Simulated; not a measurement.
LaCu2 in space group P6/mmm (No. 191; La on 1a, Cu on 2d), plane-wave PAW r²SCAN, all energies at zero smearing, with the estimated change up to a 700 eV cutoff added, with one set of potentials and settings (totals compare only within such a set). Cell of 3 atoms (1 La, 2 Cu): -19527.747 eV.

| element | reference phase | E (eV/atom) |
|---|---|---|
| La | P6_3/mmc, 4 atoms in the cell | -6264.6784 |
| Cu | Fm-3m, 1 atoms in the cell | -6631.2396 |

Formation energy per atom, worked out: (-19527.747 − 1×(-6264.6784) − 2×(-6631.2396))/3 = -0.196 eV/atom (-19 kJ per mol of atoms), at 0 K, without zero-point energy or fitted corrections.

Measured, for comparison: ΔH_f (eV/atom) -0.17 [room temperature; 298 K; as given in Amanda Wang, Ryan Kingsbury, Matthew McDermott et al., Scientific Reports (2021), doi:10.1038/s41598-021-94550-5] against -0.20. The calculation is for a static lattice.

The workflow started from a Materials Project entry (that database holds measured and hypothetical structures alike); the Crystallography Open Database files this formula in space group No. 191, but the cells were not matched. Whether it is the stable phase at ambient conditions was not checked. The cell was relaxed with r²SCAN under the symmetry of its start; its stability against distortions is not shown here. The run is not spin-polarised. The references are the lowest solids computed at this level, not always the standard phases. Scalar-relativistic: spin–orbit coupling is off unless named, which matters more the heavier the elements.

Potentials: the later of the program's two PAW sets.
